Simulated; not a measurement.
### Question
Al (fcc (Cu type), Fm-3m) is relaxed with r²SCAN+D4 (plane waves, PAW). What lattice parameters of the conventional cell result?

### Answer
a = 3.976 Å.

Measured, for comparison: a (Å) 4.018 [static lattice; 0 K; as given in Daniel Mejia-Rodriguez, S. B. Trickey, Physical review. B. (2018), arXiv:1807.09216] against 3.976. The calculation is for a static lattice.

The r²SCAN+D4 relaxation kept the symmetry of its start. The pairwise dispersion correction was not fitted to metals.

Potentials: the later of the program's two PAW sets.
